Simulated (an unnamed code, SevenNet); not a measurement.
# Wurtzite AlN: properties by level of theory

Reference values: lattice constant a 3.111 Å (measured, low temperature, extrapolated to low temperature; as tabulated in arXiv:1206.3780); lattice parameter c 4.979 Å (measured, low temperature, extrapolated to low temperature; as tabulated in arXiv:1206.3780).

```
level (code)            equilibrium lattice constant a (Å)  c axis length (Å)
----------------------  ----------------------------------  -----------------
SevenNet-l3i5                                        3.130                  ?
LDA (unnamed code)                                         3.089              4.944
PBE-D3(BJ) (unnamed code)                                  3.109              4.978
PBE-D4 (unnamed code)                                      3.107              4.975
PBEsol-D3(BJ) (unnamed code)                               3.097              4.950
LC-ωPBE (unnamed code)                                     3.095              4.950
```

Fill in the missing entries.


- SevenNet-l3i5, c axis length (Å): 5.011

Differences from the reference values (errors of the level alone only where the reference is corrected to a static lattice):

```tsv
level	lattice constant a (%)	lattice parameter c (%)
SevenNet-l3i5	+0.61	+0.64
LDA	-0.71	-0.70
PBE-D3(BJ)	-0.06	-0.02
PBE-D4	-0.13	-0.08
PBEsol-D3(BJ)	-0.45	-0.58
LC-ωPBE	-0.51	-0.58
```

Nearest: lattice constant a, not ranked (one source); lattice parameter c, not ranked (one source).

Machine-learned potentials (SevenNet-l3i5) are trained on DFT data: a solid inside that data is no test of them.

The unnamed code's density-functional and Hartree–Fock values are scalar-relativistic unless marked +SOC, with PAW data made under PBE.

Differences are worked out from the printed values.

The unnamed code is a program for electronic structure.
